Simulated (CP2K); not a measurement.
# PM6 run of N2 (nitrogen)

What is the vertical ionisation energy of N2 (nitrogen) at PM6? 

Program for the calculation: CP2K 2026.2.

4 further runs of the same task are left out: 2 that didn't finish, 2 set aside as unsound or not needed.

**Experimental background.**

From NIST CCCBDB, for the gas: vertical ionisation energy 15.58 eV.

How close the calculation comes is told below.

### Step 1. The molecule

N2: 2 atoms, total charge 0, spin state singlet. SMILES: `N#N`. Geometry: relaxed at PBE0-D4/def2-TZVP.

Bond lengths: N1–N2 1.090 Å.

### Step 2. A single-point energy at PM6

Contents of molecule.xyz:

```xyz
2

N      0.465500    -0.150300     0.239800
N     -0.465500     0.150300    -0.239800
```

Contents of mol.inp:

```
&GLOBAL
  PROJECT_NAME mol
  RUN_TYPE ENERGY
  PRINT_LEVEL MEDIUM
&END GLOBAL

&FORCE_EVAL
  METHOD QUICKSTEP
  &DFT
    CHARGE 0
    MULTIPLICITY 1
    &QS
      METHOD PM6
      EPS_DEFAULT 1.0E-10
      &SE
        &COULOMB
          CUTOFF [angstrom] 50
          RC_RANGE [angstrom] 0
        &END COULOMB
        &EXCHANGE
          CUTOFF [angstrom] 50
          RC_RANGE [angstrom] 0
        &END EXCHANGE
      &END SE
    &END QS
    ! no periodic images
    &POISSON
      PERIODIC NONE
      POISSON_SOLVER ANALYTIC
    &END POISSON
    &SCF
      SCF_GUESS ATOMIC
      EPS_SCF 1.0E-07
      MAX_SCF 30
      &OT ON
        MINIMIZER CG
        PRECONDITIONER FULL_ALL
      &END OT
      &OUTER_SCF
        EPS_SCF 1.0E-07
        MAX_SCF 10
      &END OUTER_SCF
    &END SCF
    ! extra output
    &PRINT
      &MOMENTS
        PERIODIC F
        REFERENCE COM
        MAX_MOMENT 1
      &END MOMENTS
      &MO_CUBES
        NLUMO 1
        NHOMO -1
        WRITE_CUBE F
      &END MO_CUBES
      &HIRSHFELD OFF
      &END HIRSHFELD
    &END PRINT
  &END DFT
  &SUBSYS
    &CELL
      ABC [angstrom] 12.9 12.3 12.5
      PERIODIC NONE
    &END CELL
    &TOPOLOGY
      COORD_FILE_NAME molecule.xyz
      COORD_FILE_FORMAT XYZ
      &CENTER_COORDINATES
      &END CENTER_COORDINATES
    &END TOPOLOGY
  &END SUBSYS
&END FORCE_EVAL
```

Run with:

```console
$ OMP_NUM_THREADS=1 cp2k.psmp mol.inp > mol.out
```

Log, cut to the lines that bear on the results:

```text
CP2K| version string:                                       CP2K version 2026.2
[...]
 GLOBAL| Method name                                                        CP2K
[...]
 GLOBAL| Run type                                                         ENERGY
[...]
                             - Atoms:                                          2
[...]
                             - Spherical basis functions:                      8
[...]
 Number of electrons:                                                         10
[...]
     1 OT CG       0.15E+00    0.0     0.55142610       -11.5657978560 -1.16E+01
[...]
     3 OT CG       0.28E+00    0.0     0.00000006       -13.1520067060 -7.11E-14
  *** SCF run converged in     3 steps ***
  Core-core repulsion energy [eV]:                            244.05004448393788
  Core Hamiltonian energy [eV]:                              -565.05358698561736
  Two-electron integral energy [eV]:                          -73.76152091760055
  Electronic energy [eV]:                                    -601.93434744441765
  Total energy [eV]:                                         -357.88430296047983
  Atomic reference energy [eV]:                               359.70317578162826
  Heat of formation [kcal/mol]:                                41.94420701546612
[...]
 SE_DIPOLE| Moment [Debye]          0.00000023      -0.00000010       0.00000013
 SE_DIPOLE| Derivative [a.u.]       0.00000000       0.00000000       0.00000000
 *** WARNING in qs_scf_post_se.F:140 :: Printing of MO cube files not ***
 *** implemented for Semi-Empirical method.                           ***
 ENERGY| Total FORCE_EVAL ( QS ) energy [hartree]            -13.152006705982039
[...]
```

It took 1.2 s on 1 thread of Intel Xeon Platinum 8488C (Sapphire Rapids), shared host; peak memory 0.18 GiB.

### Step 3. The doublet cation

molecule.xyz is that of step 2.

Contents of job.inp:

```
&GLOBAL
  PROJECT_NAME job
  RUN_TYPE ENERGY
  PRINT_LEVEL MEDIUM
&END GLOBAL
&FORCE_EVAL
  METHOD Quickstep
  &DFT
    CHARGE 1
    MULTIPLICITY 2
    SPIN_POLARIZED T
    &QS
      METHOD PM6
      EPS_DEFAULT 1.0E-10
      &SE
        &COULOMB
          CUTOFF [angstrom] 50
          RC_RANGE [angstrom] 0
        &END COULOMB
        &EXCHANGE
          CUTOFF [angstrom] 50
          RC_RANGE [angstrom] 0
        &END EXCHANGE
      &END SE
    &END QS
    &POISSON
      PERIODIC NONE
      POISSON_SOLVER ANALYTIC
    &END POISSON
    &SCF
      SCF_GUESS ATOMIC
      EPS_SCF 1.0E-07
      MAX_SCF 30
      &OT ON
        MINIMIZER CG
        PRECONDITIONER FULL_ALL
      &END OT
      &OUTER_SCF
        EPS_SCF 1.0E-07
        MAX_SCF 10
      &END OUTER_SCF
    &END SCF
    &PRINT
      &MOMENTS
        PERIODIC F
        REFERENCE COM
        MAX_MOMENT 1
      &END MOMENTS
      &MO_CUBES
        NLUMO 1
        NHOMO -1
        WRITE_CUBE F
      &END MO_CUBES
      &HIRSHFELD OFF
      &END HIRSHFELD
    &END PRINT
  &END DFT
  &SUBSYS
    &CELL
      ABC [angstrom] 12.9 12.3 12.5
      PERIODIC NONE
    &END CELL
    &TOPOLOGY
      COORD_FILE_NAME molecule.xyz
      COORD_FILE_FORMAT XYZ
      &CENTER_COORDINATES
      &END CENTER_COORDINATES
    &END TOPOLOGY
  &END SUBSYS
&END FORCE_EVAL
```

Run with:

```console
$ OMP_NUM_THREADS=1 cp2k.psmp job.inp > job.out
```

Log, cut to the lines that bear on the results:

```text
CP2K| version string:                                       CP2K version 2026.2
[...]
 GLOBAL| Method name                                                        CP2K
[...]
 GLOBAL| Run type                                                         ENERGY
[...]
                             - Atoms:                                          2
[...]
                             - Spherical basis functions:                      8
[...]
 Number of electrons:                                                          5
[...]
     1 OT CG       0.15E+00    0.0     0.27664082       -11.3238972475 -1.13E+01
[...]
    20 OT CG       0.80E+00    0.0     0.00000010       -12.6868539865 -1.45E-12
  *** SCF run converged in    20 steps ***
  Core-core repulsion energy [eV]:                            244.05004448393788
  Core Hamiltonian energy [eV]:                              -514.15176933964847
  Two-electron integral energy [eV]:                         -150.25025780540622
  Electronic energy [eV]:                                    -589.27689824235165
  Total energy [eV]:                                         -345.22685375841371
  Atomic reference energy [eV]:                               359.70317578162826
  Heat of formation [kcal/mol]:                               333.83194289575437
[...]
 SE_DIPOLE| Moment [Debye]          0.00000029       0.00000023      -0.00000025
 SE_DIPOLE| Derivative [a.u.]       0.00000000       0.00000000       0.00000000
 *** WARNING in qs_scf_post_se.F:140 :: Printing of MO cube files not ***
 *** implemented for Semi-Empirical method.                           ***
 ENERGY| Total FORCE_EVAL ( QS ) energy [hartree]            -12.686853986488266
[...]
```

It took 1.7 s on 1 thread of Intel Xeon Platinum 8488C (Sapphire Rapids), shared host; peak memory 0.18 GiB.

### Step 4. What came out

At PM6:

| quantity | value |
| --- | --- |
| singlet N2: total energy | -13.15201 Eh |
| singlet N2: dipole moment | 0.00 D |
| singlet N2: heat of formation | 41.9 kcal/mol |
| doublet cation: total energy | -12.68685 Eh |
| doublet cation: heat of formation | 333.8 kcal/mol |
| vertical ionisation energy (to the doublet cation) | 12.657 eV |

What this shows: Removing an electron at fixed nuclei costs 12.66 eV (1221 kJ/mol). The measured vertical value is 15.58 eV (NIST CCCBDB): this level is 2.92 eV (19 %) too low.
